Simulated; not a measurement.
**C2H2OS: one structure at several levels**

A test off equilibrium: a frame of a short trajectory is computed at several levels, and each is set against CCSD(T).

Program: an electronic-structure code, Gaussian basis. Level of theory: single points in def2-TZVPP. These are calculated values, not measurements.

Cores are frozen in the correlated methods.

## 1. Where the work starts

SMILES `S=C1CO1`, 6 atoms, charge 0, spin multiplicity 1.

Atoms are counted from 1 here; the program's logs count them from 0.

Bond lengths: S1–C2 1.585 Å, C2–C3 1.420 Å, C2–O4 1.351 Å, C3–O4 1.513 Å, C3–H5 1.099 Å, C3–H6 1.023 Å. Angles: S1–C2–C3 155.0°, S1–C2–O4 138.8°, C3–C2–O4 66.1°, C2–C3–O4 54.7°, C2–C3–H5 122.9°, C2–C3–H6 116.4°, O4–C3–H5 113.2°, O4–C3–H6 117.8°, H5–C3–H6 116.7°, C2–O4–C3 59.1°.

As a file:

```
S    -2.0820   -0.8586   -0.4428
C    -0.5871   -0.4418   -0.1204
C     0.4771    0.4753    0.0857
O     0.5805   -1.0278    0.2227
H     1.0863    0.8774   -0.7361
H     0.4384    1.0308    0.9434
```

## 2. PBE-D4/def2-TZVPP

The input, run/in.yaml:

```yaml
crystal:
  periodic: [false, false, false]
  atoms:
    - {symbol: S, position_ang: [-2.082000, -0.858615, -0.442815]}
    - {symbol: C, position_ang: [-0.587092, -0.441770, -0.120364]}
    - {symbol: C, position_ang: [0.477057, 0.475290, 0.085650]}
    - {symbol: O, position_ang: [0.580547, -1.027812, 0.222691]}
    - {symbol: H, position_ang: [1.086317, 0.877400, -0.736118]}
    - {symbol: H, position_ang: [0.438380, 1.030793, 0.943367]}
basis:
  gaussian: {orbitals: def2-TZVPP}
hamiltonian: {xc: pbe, dispersion: d4}
output: {forces: true}
```

Run with:

```
> dft run in.yaml --threads 2 --pin off --events-out ev --progress --plain --max-ram 3481MiB
```

What it wrote:

```text
Functional definition: PBE
  name "PBE"
  cite "Perdew, Burke & Ernzerhof, Phys. Rev. Lett. 77, 3865 (1996) doi:10.1103/PhysRevLett.77.3865"
  parent pbe
  parameter kappa = 0.804
  parameter beta = 0.06672455060314922
  exchange = pbe_x(kappa = kappa, mu = beta*pi^2/3)
  correlation = pbe_c(beta = beta)
913 factors; their error is unknown
mean field evaluation 1: about -14971.5768 eV, gradient 5.9e1 eV
mean field evaluation 2: about -14943.9233 eV, gradient 1.2e2 eV
mean field evaluation 4: about -14979.0262 eV, gradient 2.1e1 eV
mean field evaluation 8: about -14979.7580 eV, gradient 1.5e-1 eV
mean field evaluation 16: about -14979.7370 eV, gradient 1.1e-2 eV
mean field -14979.73695314 eV, -550.4951793974 hartree, gradient 1.0e-5 eV, S^2 0.000000; 0 other end points of the search recorded, 0 dependent functions left out
the calculation of the forces begins
reference -14979.73698331 eV, -550.4951805064 hartree; 19, 19 occupied and 144, 144 virtual orbitals, 913 factors
Total energy: -14979.84686286 eV, -550.4992185051 hartree
Atom 0 at    -2.082000    -0.858615    -0.442815 Å, force    -0.711058    -0.185320    -0.162949 eV/Å
Atom 1 at    -0.587092    -0.441770    -0.120364 Å, force     0.077539    -0.737903    -0.404388 eV/Å
Atom 2 at     0.477057     0.475290     0.085650 Å, force     0.731554    -0.619387    -2.434675 eV/Å
Atom 3 at     0.580547    -1.027812     0.222691 Å, force    -0.152183     0.320923     0.351988 eV/Å
Atom 4 at     1.086317     0.877400    -0.736118 Å, force    -0.264490    -0.105982     0.074592 eV/Å
Atom 5 at     0.438380     1.030793     0.943367 Å, force     0.318638     1.327669     2.575433 eV/Å
Dipole moment:     0.345800     0.440391     0.052397 e Å
```

Run time: 1.9 s. Hardware: 2 threads of Intel Xeon Platinum 8223CL at 3.00GHz, shared host; peak memory 0.18 GiB.

## 3. r2SCAN-D4/def2-TZVPP

run/in.yaml, as its differences from that of step 2:

```diff
@@ -11,3 +11,3 @@
   gaussian: {orbitals: def2-TZVPP}
-hamiltonian: {xc: pbe, dispersion: d4}
+hamiltonian: {xc: r2scan, dispersion: d4}
 output: {forces: true}
```

Run with:

```
> dft run in.yaml --threads 2 --pin off --events-out ev --progress --plain --max-ram 3481MiB
```

What it wrote:

```text
Functional definition: r2SCAN
  name "r2SCAN"
  cite "Furness, Kaplan, Ning, Perdew & Sun, J. Phys. Chem. Lett. 11, 8208 (2020) doi:10.1021/acs.jpclett.0c02405"
  cite "Furness, Kaplan, Ning, Perdew & Sun, J. Phys. Chem. Lett. 11, 9248 (2020) doi:10.1021/acs.jpclett.0c03077"
  parent r2scan
  parameter k0 = 0.174
  parameter k1 = 0.065
  parameter a1 = 4.9479
  exchange = r2scan_x(k0 = k0, k1 = k1, a1 = a1)
  correlation = r2scan_c
913 factors; their error is unknown
mean field evaluation 1: about -14979.9540 eV, gradient 5.2e1 eV
mean field evaluation 2: about -14963.4588 eV, gradient 9.5e1 eV
mean field evaluation 4: about -14985.8129 eV, gradient 1.2e1 eV
mean field evaluation 8: about -14986.0542 eV, gradient 7.0e-2 eV
mean field evaluation 16: about -14986.0332 eV, gradient 2.3e-4 eV
mean field -14986.03320227 eV, -550.7265622853 hartree, gradient 5.5e-5 eV, S^2 0.000000; 0 other end points of the search recorded, 0 dependent functions left out
the calculation of the forces begins
reference -14986.03321083 eV, -550.7265625999 hartree; 19, 19 occupied and 144, 144 virtual orbitals, 913 factors
Total energy: -14986.05846259 eV, -550.7274905849 hartree
Atom 0 at    -2.082000    -0.858615    -0.442815 Å, force    -0.328472    -0.094874    -0.076048 eV/Å
Atom 1 at    -0.587092    -0.441770    -0.120364 Å, force     0.309037    -0.810675    -0.359575 eV/Å
Atom 2 at     0.477057     0.475290     0.085650 Å, force     0.629478    -0.702612    -2.457694 eV/Å
Atom 3 at     0.580547    -1.027812     0.222691 Å, force    -0.540798     0.684677     0.248418 eV/Å
Atom 4 at     1.086317     0.877400    -0.736118 Å, force    -0.409370    -0.229430     0.252004 eV/Å
Atom 5 at     0.438380     1.030793     0.943367 Å, force     0.340124     1.152914     2.392895 eV/Å
Dipole moment:     0.361035     0.464419     0.054261 e Å
```

Wall time 2.8 s (2 threads of Intel Xeon Platinum 8223CL at 3.00GHz, shared host); peak memory 0.2 GiB.

## 4. PBE0-D4/def2-TZVPP

run/in.yaml, as its differences from that of step 3:

```diff
@@ -11,3 +11,3 @@
   gaussian: {orbitals: def2-TZVPP}
-hamiltonian: {xc: r2scan, dispersion: d4}
-output: {forces: true}
+hamiltonian: {xc: pbe0, dispersion: d4}
+output: {forces: true, orbitals: {seedname: orbitals}}
```

Run with:

```
> dft run in.yaml --threads 2 --pin off --events-out ev --progress --plain --max-ram 3481MiB
```

What it wrote:

```text
Functional definition: PBE0
  name "PBE0"
  cite "Adamo & Barone, J. Chem. Phys. 110, 6158 (1999) doi:10.1063/1.478522"
[... 2 set-up lines as earlier in the session ...]
  parameter a = 0.25
[... 2 set-up lines as earlier in the session ...]
  exchange = (1 - a)*pbe_x(kappa = kappa, mu = beta*pi^2/3) + a*exact_x
[... 1 set-up line as earlier in the session ...]
944 factors; their error is unknown
mean field evaluation 1: about -14976.8619 eV, gradient 4.0e1 eV
mean field evaluation 2: about -14971.4755 eV, gradient 6.2e1 eV
mean field evaluation 4: about -14980.4047 eV, gradient 4.4e0 eV
mean field evaluation 8: about -14980.4390 eV, gradient 1.4e-1 eV
mean field evaluation 16: about -14980.4504 eV, gradient 3.0e-4 eV
mean field -14980.45043689 eV, -550.5213994416 hartree, gradient 3.4e-5 eV, S^2 0.000000; 0 other end points of the search recorded, 0 dependent functions left out
the calculation of the forces begins
reference -14980.45045909 eV, -550.5214002576 hartree; 19, 19 occupied and 144, 144 virtual orbitals, 944 factors
Total energy: -14980.54179211 eV, -550.5247566843 hartree
Atom 0 at    -2.082000    -0.858615    -0.442815 Å, force    -0.152298    -0.032079    -0.037965 eV/Å
Atom 1 at    -0.587092    -0.441770    -0.120364 Å, force     0.546279    -1.005251    -0.283079 eV/Å
Atom 2 at     0.477057     0.475290     0.085650 Å, force     0.644127    -1.192202    -2.439377 eV/Å
Atom 3 at     0.580547    -1.027812     0.222691 Å, force    -0.926352     1.295213     0.102247 eV/Å
Atom 4 at     1.086317     0.877400    -0.736118 Å, force    -0.436808    -0.231852     0.266365 eV/Å
Atom 5 at     0.438380     1.030793     0.943367 Å, force     0.325053     1.166171     2.391809 eV/Å
Dipole moment:     0.348044     0.475974     0.049255 e Å
```

Run time: 2.4 s. Hardware: 2 threads of Intel Xeon Platinum 8223CL at 3.00GHz, shared host; peak memory 0.33 GiB.

## 5. wB97M-V/def2-TZVPP

run/in.yaml, as its differences from that of step 4:

```diff
@@ -11,3 +11,3 @@
   gaussian: {orbitals: def2-TZVPP}
-hamiltonian: {xc: pbe0, dispersion: d4}
-output: {forces: true, orbitals: {seedname: orbitals}}
+hamiltonian: {xc: {name: wB97M-V}}
+output: {forces: true}
```

Run with:

```
> dft run in.yaml --threads 2 --pin off --events-out ev --progress --plain --max-ram 3481MiB
```

What it wrote:

```text
Functional definition: wB97M-V
  name "wB97M-V"
  cite "Mardirossian & Head-Gordon, J. Chem. Phys. 144, 214110 (2016) doi:10.1063/1.4952647"
  cite "Becke, J. Chem. Phys. 107, 8554 (1997) doi:10.1063/1.475007"
  cite "Vydrov & Van Voorhis, J. Chem. Phys. 133, 244103 (2010) doi:10.1063/1.3521275"
  # Of w^i u^j: cxij and so on, Table III.
  parameter omega = 0.3/bohr
  parameter cx = 0.15
  parameter cx01 = 1.007
  parameter cx10 = 0.259
  parameter css00 = 0.443
  parameter css04 = -1.437
  parameter css10 = -4.535
  parameter css20 = -3.390
  parameter css43 = 4.278
  parameter cos00 = 1.000
  parameter cos10 = 1.358
  parameter cos20 = 2.924
  parameter cos21 = -8.812
  parameter cos60 = -1.390
  parameter cos61 = 9.142
  parameter b = 6.0
  parameter c = 0.01
  gx(w, u) = 1 - cx + cx01*u + cx10*w
  gss(w, u) = css00 + css04*u^4 + css10*w + css20*w^2 + css43*w^4*u^3
  gos(w, u) = cos00 + cos10*w + (cos20 + cos21*u)*w^2 + (cos60 + cos61*u)*w^6
  exchange = spin_sum(e_x_unif_sr(omega)*gx(b97_w, b97_u_x)) + cx*exact_x_sr(omega) + exact_x_lr(omega)
  correlation = spin_sum(e_c_pw_mod_same_spin*gss(b97_w, b97_u_same))
      + integral(e_c_pw_mod_opposite_spin*gos(b97_w_opposite, b97_u_opposite)) + vv10(b, c)
920 factors; their error is unknown
192 factors; integrals over basis functions are off by at most 1.2e-5 eV
mean field evaluation 1: about -14985.2141 eV, gradient 3.0e1 eV
mean field evaluation 2: about -14985.1127 eV, gradient 3.4e1 eV
mean field evaluation 4: about -14986.9601 eV, gradient 1.5e0 eV
mean field evaluation 8: about -14986.9713 eV, gradient 5.1e-2 eV
mean field evaluation 16: about -14986.9682 eV, gradient 2.0e-4 eV
mean field -14986.96818166 eV, -550.7609221440 hartree, gradient 6.2e-5 eV, S^2 0.000000; 0 other end points of the search recorded, 0 dependent functions left out
the calculation of the forces begins
reference -14986.96821782 eV, -550.7609234730 hartree; 19, 19 occupied and 144, 144 virtual orbitals, 920 factors
Total energy: -14986.96821782 eV, -550.7609234730 hartree
Atom 0 at    -2.082000    -0.858615    -0.442815 Å, force    -0.143533    -0.042501    -0.034563 eV/Å
Atom 1 at    -0.587092    -0.441770    -0.120364 Å, force     0.404665    -1.009548    -0.321615 eV/Å
Atom 2 at     0.477057     0.475290     0.085650 Å, force     0.763798    -0.920597    -2.392299 eV/Å
Atom 3 at     0.580547    -1.027812     0.222691 Å, force    -0.860883     1.124135     0.130647 eV/Å
Atom 4 at     1.086317     0.877400    -0.736118 Å, force    -0.486372    -0.260453     0.320543 eV/Å
Atom 5 at     0.438380     1.030793     0.943367 Å, force     0.322325     1.108964     2.297286 eV/Å
Dipole moment:     0.336083     0.484277     0.045702 e Å
```

Wall time 6 s (2 threads of Intel Xeon Platinum 8223CL at 3.00GHz, shared host); peak memory 0.4 GiB.

## 6. CCSD(T)/def2-TZVPP

run/in.yaml, as its differences from that of step 5:

```diff
@@ -11,3 +11,3 @@
   gaussian: {orbitals: def2-TZVPP}
-hamiltonian: {xc: {name: wB97M-V}}
+correlation: {method: ccsd_t}
 output: {forces: true}
```

Run with:

```
> dft run in.yaml --threads 2 --pin off --events-out ev --progress --plain --max-ram 3481MiB
```

What it wrote:

```text
Functional definition: HF
  name "HF"
  cite "Fock, Z. Phys. 61, 126 (1930) doi:10.1007/BF01340294"
[... 1 set-up line as earlier in the session ...]
  exchange = exact_x
  correlation = 0
988 factors; integrals over basis functions are off by at most 8.0e-4 eV
mean field evaluation 1: about -14944.6518 eV, gradient 2.6e1 eV
mean field evaluation 2: about -14944.9162 eV, gradient 2.7e1 eV
mean field evaluation 4: about -14946.6679 eV, gradient 4.6e0 eV
mean field evaluation 8: about -14946.7322 eV, gradient 4.4e-1 eV
mean field evaluation 16: about -14946.7336 eV, gradient 1.6e-6 eV
mean field -14946.73357112 eV, -549.2823274789 hartree, gradient 1.6e-6 eV, S^2 0.000000; 0 other end points of the search recorded, 0 dependent functions left out
8 core orbitals not correlated: weight in the atoms' cores, before any rotation towards them, 1.000 or more for the frozen orbitals, at most 0.000 for the correlated occupied ones
reference -14946.73357112 eV, -549.2823274789 hartree; 11, 11 occupied and 144, 144 virtual orbitals, 988 factors
second order -19.65142361 eV of doubles, -0.00000000 eV of singles
cycle   1  -19.35544380 eV  change    3.0e-1 eV  update   1.3e-1
cycle   2  -19.95861528 eV  change   -6.0e-1 eV  update   4.4e-2
cycle   3  -20.11809626 eV  change   -1.6e-1 eV  update   2.2e-2
cycle   4  -20.10323305 eV  change    1.5e-2 eV  update   6.6e-3
cycle   5  -20.09882049 eV  change    4.4e-3 eV  update   3.1e-3
cycle   6  -20.10051382 eV  change   -1.7e-3 eV  update   1.1e-3
cycle   7  -20.09988615 eV  change    6.3e-4 eV  update   4.1e-4
cycle   8  -20.09980106 eV  change    8.5e-5 eV  update   1.5e-4
cycle   9  -20.09988329 eV  change   -8.2e-5 eV  update   6.8e-5
cycle  10  -20.09986478 eV  change    1.9e-5 eV  update   3.1e-5
cycle  11  -20.09986856 eV  change   -3.8e-6 eV  update   1.4e-5
cycle  12  -20.09987848 eV  change   -9.9e-6 eV  update   6.8e-6
cycle  13  -20.09987602 eV  change    2.5e-6 eV  update   3.5e-6
perturbative correction -1.05197968 eV, -0.0386595402 hartree
the calculation of the forces begins
working
working
Total energy: -14967.88542683 eV, -550.0596438387 hartree
Atom 0 at    -2.082000    -0.858615    -0.442815 Å, force    -0.597471    -0.151127    -0.136542 eV/Å
Atom 1 at    -0.587092    -0.441770    -0.120364 Å, force     0.191658    -0.886851    -0.400771 eV/Å
Atom 2 at     0.477057     0.475290     0.085650 Å, force     0.892960    -0.418227    -2.410676 eV/Å
Atom 3 at     0.580547    -1.027812     0.222691 Å, force    -0.374204     0.581081     0.301013 eV/Å
Atom 4 at     1.086317     0.877400    -0.736118 Å, force    -0.458040    -0.255547     0.297417 eV/Å
Atom 5 at     0.438380     1.030793     0.943367 Å, force     0.345098     1.130672     2.349559 eV/Å
Dipole moment:     0.318755     0.467121     0.042901 e Å
```

It took 2.4 min on 2 threads of Intel Xeon Platinum 8223CL at 3.00GHz, shared host; peak memory 2.2 GiB.

## 7. Comparison

```csv
method,RMS force component (eV/Å),RMS error against CCSD(T) (eV/Å),angle to CCSD(T) forces (°),dipole (D)
PBE-D4,0.971,0.156,9.2,2.70
r2SCAN-D4,0.949,0.129,7.8,2.84
PBE0-D4,1.034,0.325,18.2,2.84
wB97M-V,0.986,0.251,14.7,2.84
CCSD(T),0.943,reference,reference,2.72
```

Energy less the free neutral atoms in their ground states at the same level (atoms from separate runs):

Differences are taken before rounding.

```csv
method,rung,energy less atoms (kJ/mol),from CCSD(T) (kJ/mol)
PBE-D4,GGA,-2520.5,-224.6
r2SCAN-D4,meta-GGA,-2414.1,-118.1
PBE0-D4,hybrid,-2414.4,-118.4
wB97M-V,range-separated hybrid,-2394.6,-98.6
Hartree-Fock,wavefunction,-1523.1,+772.8
MP2,wavefunction,-2394.2,-98.2
CCSD,wavefunction,-2225.0,+70.9
CCSD(T),wavefunction,-2295.9,0
```

Cost and force error (times from a shared host):

```csv
method,time,RMS force error (eV/Å)
PBE-D4,1.9 s,0.156
r2SCAN-D4,2.8 s,0.129
PBE0-D4,2.4 s,0.325
wB97M-V,6 s,0.251
CCSD(T),2.4 min,0
```

## 8. Outcome

```
                                  quantity                                                             value
energy less free atoms, CCSD(T)/def2-TZVPP                                                    -2295.9 kJ/mol
                       RMS force component                              0.943 to 1.034 eV/Å over the methods
                           RMS force error  PBE-D4 0.156, r2SCAN-D4 0.129, PBE0-D4 0.325, wB97M-V 0.251 eV/Å
                    HOMO and LUMO, PBE0-D4                                                -6.99 and -1.70 eV
                             T1 diagnostic                                                             0.018
```

**Reading.** Against CCSD(T) the functionals' energies less atoms differ by -224.6 to -98.6 kJ/mol, PBE-D4 by -224.6 kJ/mol. The reference is not at the basis limit: in triple zeta CCSD(T) underbinds, which counts against methods that bind more; the gaps are no ranking. On forces the order runs from r2SCAN-D4 to PBE0-D4. Frozen-core CCSD(T) forces in triple zeta carry basis errors of their own, and this is one geometry, so small gaps rank nothing.
